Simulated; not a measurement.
# C3H5FN2: single points with varied inputs, part 2 of 2

Gaussian basis; the settings change from run to run.

## Step 6: HSE06/aug-pcseg-2

Set apart from the defaults: atoms shaken by 0.15 Å, the search for lower states set to light.

Contents of in.yaml:

```yaml
crystal:
  periodic: [false, false, false]
  atoms:
    - {symbol: C, position_ang: [0.082934, -1.330162, 0.627269]}
    - {symbol: N, position_ang: [-0.015777, 0.135085, -0.270681]}
    - {symbol: C, position_ang: [-0.990944, -0.186333, -1.062823]}
    - {symbol: N, position_ang: [-1.528166, -0.121489, -2.218644]}
    - {symbol: C, position_ang: [0.163968, 1.268298, 0.469300]}
    - {symbol: F, position_ang: [-0.518298, 1.696016, 0.830663]}
    - {symbol: H, position_ang: [-0.069136, -1.971644, -0.063562]}
    - {symbol: H, position_ang: [-0.737747, -1.148971, 1.311452]}
    - {symbol: H, position_ang: [1.225812, -1.229797, 0.952551]}
    - {symbol: H, position_ang: [1.276352, 1.393395, 0.793514]}
    - {symbol: H, position_ang: [0.247873, 1.993547, -0.329412]}
basis:
  gaussian: {orbitals: aug-pcseg-2}
hamiltonian: {xc: {name: HSE06}}
scf: {lower_state_search: light}
output: {forces: true}
```

Command:

```bash
$ dft run in.yaml --threads 4 --pin off --events-out ev --progress --plain --max-ram 10444MiB
```

Log (excerpt; [...] marks lines left out):

```text
Functional definition: HSE06
  name "HSE06"
  cite "Heyd, Scuseria & Ernzerhof, J. Chem. Phys. 118, 8207 (2003) doi:10.1063/1.1564060"
  cite "Krukau, Vydrov, Izmaylov & Scuseria, J. Chem. Phys. 125, 224106 (2006) doi:10.1063/1.2404663"
  cite "Heyd & Scuseria, J. Chem. Phys. 120, 7274 (2004) doi:10.1063/1.1668634"
  cite "Ernzerhof & Perdew, J. Chem. Phys. 109, 3313 (1998) doi:10.1063/1.476928"
  cite "Perdew, Burke & Ernzerhof, Phys. Rev. Lett. 77, 3865 (1996) doi:10.1103/PhysRevLett.77.3865"
  parent pbe
[...]
  # The whole range is PBE's own exchange, as in plane waves. The composition of these papers is wPBEh.
[...]
1476 factors; their error is unknown
180 factors; integrals over basis functions are off by at most 1.6e-6 eV
[...]
Atom 1 at    -0.015777     0.135085    -0.270681 Å, force     1.225680    -8.654309     1.550477 eV/Å
Atom 2 at    -0.990944    -0.186333    -1.062823 Å, force    -3.375231     2.718464   -10.370812 eV/Å
Atom 3 at    -1.528166    -0.121489    -2.218644 Å, force     2.505811    -1.108683     8.003555 eV/Å
Atom 4 at     0.163968     1.268298     0.469300 Å, force    72.623326   -36.725110   -42.399827 eV/Å
Atom 5 at    -0.518298     1.696016     0.830663 Å, force   -77.161172    42.987412    48.363694 eV/Å
Atom 6 at    -0.069136    -1.971644    -0.063562 Å, force    -0.974873    -4.878893    -4.350149 eV/Å
Atom 7 at    -0.737747    -1.148971     1.311452 Å, force     0.434885    -0.766994     0.632883 eV/Å
Atom 8 at     1.225812    -1.229797     0.952551 Å, force    -2.877479    -0.702070    -0.121111 eV/Å
Atom 9 at     1.276352     1.393395     0.793514 Å, force    -0.705506    -1.572642     1.075092 eV/Å
Atom 10 at     0.247873     1.993547    -0.329412 Å, force     4.537106     0.916863    -5.936631 eV/Å
Dipole moment:     0.383052     0.061593     1.107351 e Å
```

Run time: 7.5 s. Hardware: 4 threads of INTEL XEON PLATINUM 8581C at 2.30GHz, shared host; peak memory 1.8 GiB.

Largest force 100.702 eV/Å, dipole 5.64 D.

## Step 7: revPBE/pcseg-2

Options: multiplicity 3, atoms shaken by 0.08 Å, D3(BJ) with three-body dispersion.

Contents of in.yaml:

```yaml
crystal:
  periodic: [false, false, false]
  atoms:
    - {symbol: C, position_ang: [0.324926, -1.317257, 0.435667]}
    - {symbol: N, position_ang: [0.133206, -0.164933, -0.304848]}
    - {symbol: C, position_ang: [-0.835258, -0.255387, -1.361610]}
    - {symbol: N, position_ang: [-1.472459, -0.218591, -2.266992]}
    - {symbol: C, position_ang: [0.276748, 1.192255, 0.232899]}
    - {symbol: F, position_ang: [-0.645823, 1.492039, 1.204381]}
    - {symbol: H, position_ang: [0.242155, -2.041974, -0.022388]}
    - {symbol: H, position_ang: [-0.487786, -1.332422, 1.336779]}
    - {symbol: H, position_ang: [1.244399, -1.096225, 1.131087]}
    - {symbol: H, position_ang: [1.263261, 1.265615, 0.707305]}
    - {symbol: H, position_ang: [0.095507, 1.962690, -0.628791]}
basis:
  gaussian: {orbitals: pcseg-2}
magnetization: {spin_polarized: true, initial_magnetization: 2}
hamiltonian: {xc: {name: revPBE}, dispersion: d3bjatm}
```

Launched as before.

Log (excerpt; [...] marks lines left out):

```text
Functional definition: revPBE
  name "revPBE"
  cite "Zhang & Yang, Phys. Rev. Lett. 80, 890 (1998) doi:10.1103/PhysRevLett.80.890"
  cite "Perdew, Burke & Ernzerhof, Phys. Rev. Lett. 77, 3865 (1996) doi:10.1103/PhysRevLett.77.3865"
[...]
1199 factors; their error is unknown
[...]
mean field -8881.08867316 eV, -326.3739889204 hartree, gradient 6.9e-5 eV, S^2 2.005051; 6 other end points of the search recorded, 0 dependent functions left out
reference -8881.08874073 eV, -326.3739914037 hartree; 24, 22 occupied and 226, 228 virtual orbitals, 1199 factors
Total energy: -8881.64740679 eV, -326.3945220025 hartree
```

Run time: 5.5 s. Hardware: 4 threads of INTEL XEON PLATINUM 8581C at 2.30GHz, shared host.

⟨S²⟩ 2.005.

## Step 8: PBEsol/def2-mTZVP

Options: charge -1, multiplicity 2, restricted open-shell orbitals, a point charge of 0.50 e beside it, high accuracy.

Contents of in.yaml:

```yaml
crystal:
  periodic: [false, false, false]
  atoms:
    - {symbol: C, position_ang: [0.231250, -1.218196, 0.465451]}
    - {symbol: N, position_ang: [0.071361, -0.029027, -0.363016]}
    - {symbol: C, position_ang: [-0.774855, -0.100965, -1.391059]}
    - {symbol: N, position_ang: [-1.475650, -0.179188, -2.305930]}
    - {symbol: C, position_ang: [0.295514, 1.241027, 0.228189]}
    - {symbol: F, position_ang: [-0.672547, 1.554128, 1.165841]}
    - {symbol: H, position_ang: [0.278875, -2.096078, -0.176737]}
    - {symbol: H, position_ang: [-0.590511, -1.333612, 1.176436]}
    - {symbol: H, position_ang: [1.170780, -1.132155, 1.012910]}
    - {symbol: H, position_ang: [1.253872, 1.226185, 0.751892]}
    - {symbol: H, position_ang: [0.277112, 2.010882, -0.543476]}
basis:
  gaussian: {orbitals: def2-mTZVP, point_charges: [{charge: 0.50, position_ang: [4.342, 0.317, 0.519]}]}
total_charge: -1
magnetization: {spin_polarized: false, initial_magnetization: 1}
hamiltonian: {xc: {name: PBEsol}}
accuracy: high
output: {forces: true}
```

Same command.

Log (excerpt; [...] marks lines left out):

```text
Functional definition: PBEsol
  name "PBEsol"
  cite "Perdew et al., Phys. Rev. Lett. 100, 136406 (2008) doi:10.1103/PhysRevLett.100.136406"
  cite "Perdew, Burke & Ernzerhof, Phys. Rev. Lett. 77, 3865 (1996) doi:10.1103/PhysRevLett.77.3865"
  parent pbesol
[...]
2664 factors; integrals over basis functions are off by at most 7.1e-9 eV
[...]
mean field -8848.06992035 eV, -325.1605721357 hartree, gradient 4.3e-8 eV, S^2 0.750000; 8 other end points of the search recorded, 0 dependent functions left out
[...]
reference -8848.06992426 eV, -325.1605722793 hartree; 24, 23 occupied and 105, 106 virtual orbitals, 2664 factors
Total energy: -8848.06992426 eV, -325.1605722793 hartree
Atom 0 at     0.231250    -1.218196     0.465451 Å, force    -0.187962    -0.159506     0.017906 eV/Å
Atom 1 at     0.071361    -0.029027    -0.363016 Å, force     0.088434    -0.248378    -0.431097 eV/Å
Atom 2 at    -0.774855    -0.100965    -1.391059 Å, force     1.441476     0.919804     1.918918 eV/Å
Atom 3 at    -1.475650    -0.179188    -2.305930 Å, force    -1.498956    -0.562897    -2.014988 eV/Å
Atom 4 at     0.295514     1.241027     0.228189 Å, force    -0.647552     0.005449    -0.374883 eV/Å
Atom 5 at    -0.672547     1.554128     1.165841 Å, force    -0.732382     0.271359     0.696075 eV/Å
Atom 6 at     0.278875    -2.096078    -0.176737 Å, force     0.006833    -0.514496    -0.395247 eV/Å
Atom 7 at    -0.590511    -1.333612     1.176436 Å, force    -0.475799    -0.009806     0.350456 eV/Å
Atom 8 at     1.170780    -1.132155     1.012910 Å, force     0.944767     0.241630     0.276378 eV/Å
Atom 9 at     1.253872     1.226185     0.751892 Å, force     1.676469    -0.321410     0.404956 eV/Å
Atom 10 at     0.277112     2.010882    -0.543476 Å, force    -0.042638     0.374033    -0.557141 eV/Å
Dipole moment:    -0.541606     0.025427    -0.066323 e Å
```

Wall time 7.5 s (4 threads of INTEL XEON PLATINUM 8581C at 2.30GHz, shared host).

Largest force 2.574 eV/Å.

## Step 9: revPBE0/def2-TZVPP

Options: a point charge of 1.00 e beside it, D3(BJ) with three-body dispersion, high accuracy.

Changes to in.yaml since step 8:

```diff
@@ -15,6 +15,4 @@
 basis:
-  gaussian: {orbitals: def2-mTZVP, point_charges: [{charge: 0.50, position_ang: [4.342, 0.317, 0.519]}]}
-total_charge: -1
-magnetization: {spin_polarized: false, initial_magnetization: 1}
-hamiltonian: {xc: {name: PBEsol}}
+  gaussian: {orbitals: def2-TZVPP, point_charges: [{charge: 1.00, position_ang: [5.567, -0.918, -0.648]}]}
+hamiltonian: {xc: {name: revPBE0}, dispersion: d3bjatm}
 accuracy: high
```

Launched as before.

Log (excerpt; [...] marks lines left out):

```text
Functional definition: revPBE0
  name "revPBE0"
  cite "Zhang & Yang, Phys. Rev. Lett. 80, 890 (1998) doi:10.1103/PhysRevLett.80.890"
  cite "Adamo & Barone, J. Chem. Phys. 110, 6158 (1999) doi:10.1063/1.478522"
  cite "Perdew, Burke & Ernzerhof, Phys. Rev. Lett. 77, 3865 (1996) doi:10.1103/PhysRevLett.77.3865"
[...]
4533 factors; integrals over basis functions are off by at most 1.4e-8 eV
[...]
mean field -8887.46315307 eV, -326.6082467364 hartree, gradient 5.8e-8 eV, S^2 0.000000; 0 other end points of the search recorded, 0 dependent functions left out
[...]
reference -8887.46315644 eV, -326.6082468603 hartree; 23, 23 occupied and 233, 233 virtual orbitals, 4533 factors
Total energy: -8887.93772481 eV, -326.6256869263 hartree
Atom 0 at     0.231250    -1.218196     0.465451 Å, force    -0.097285    -0.090203     0.034679 eV/Å
Atom 1 at     0.071361    -0.029027    -0.363016 Å, force     0.325692    -0.056605     0.015685 eV/Å
Atom 2 at    -0.774855    -0.100965    -1.391059 Å, force    -0.146083    -0.015333    -0.104245 eV/Å
Atom 3 at    -1.475650    -0.179188    -2.305930 Å, force    -0.037189    -0.017581    -0.117605 eV/Å
Atom 4 at     0.295514     1.241027     0.228189 Å, force    -0.201405     0.201939     0.103341 eV/Å
Atom 5 at    -0.672547     1.554128     1.165841 Å, force     0.108757    -0.009853    -0.028002 eV/Å
Atom 6 at     0.278875    -2.096078    -0.176737 Å, force    -0.052422    -0.008536     0.002074 eV/Å
Atom 7 at    -0.590511    -1.333612     1.176436 Å, force     0.057833    -0.020370    -0.002440 eV/Å
Atom 8 at     1.170780    -1.132155     1.012910 Å, force    -0.008199     0.024476     0.077795 eV/Å
Atom 9 at     1.253872     1.226185     0.751892 Å, force     0.009402     0.011133     0.044172 eV/Å
Atom 10 at     0.277112     2.010882    -0.543476 Å, force    -0.000565    -0.007289     0.012066 eV/Å
Dipole moment:     0.553501    -0.086123     0.553590 e Å
```

It took 12 s on 4 threads of INTEL XEON PLATINUM 8581C at 2.30GHz, shared host; peak memory 2 GiB.

Largest force 0.331 eV/Å, dipole 3.78 D.

## Step 10: The runs in one table

```
              level  charge  multiplicity               geometry  functions  energy (eV)   time
  r2SCAN0/def2-SVPD       0             1                 shaken        163    -8880.763  3.4 s
CAM-B3LYP/6-31++G**       0             1                 shaken        144    -8881.679  2.6 s
       PBE0/cc-pVTZ       0             1                relaxed        250    -8881.782  1.4 s
  wPBEh/aug-cc-pVTZ       0             1  relaxed, point charge        391    -8889.444   24 s
  HSE06/aug-pcseg-2       0             1                 shaken        391    -8863.021  7.5 s
     revPBE/pcseg-2       0             3                 shaken        250    -8881.647  5.5 s
  PBEsol/def2-mTZVP      -1             2  relaxed, point charge        129    -8848.070  7.5 s
 revPBE0/def2-TZVPP       0             1  relaxed, point charge        256    -8887.938   12 s
```

## Step 11: Outcome

What follows sums up all 2 parts.

| quantity | value |
| --- | --- |
| runs | 8 |
| quickest | PBE0/cc-pVTZ, 1.4 s |
| slowest | wPBEh/aug-cc-pVTZ, 24 s |

The runs differ in state or geometry as well as level, so their energies can't be set against each other. Run time spans a factor of 16, from PBE0/cc-pVTZ to wPBEh/aug-cc-pVTZ. The jobs differ in tasks and options as well as level.

Hardware used for the timed runs behind this: 4 threads of Intel Xeon Platinum 8581C. The machines were shared with other jobs. The program was a development build.
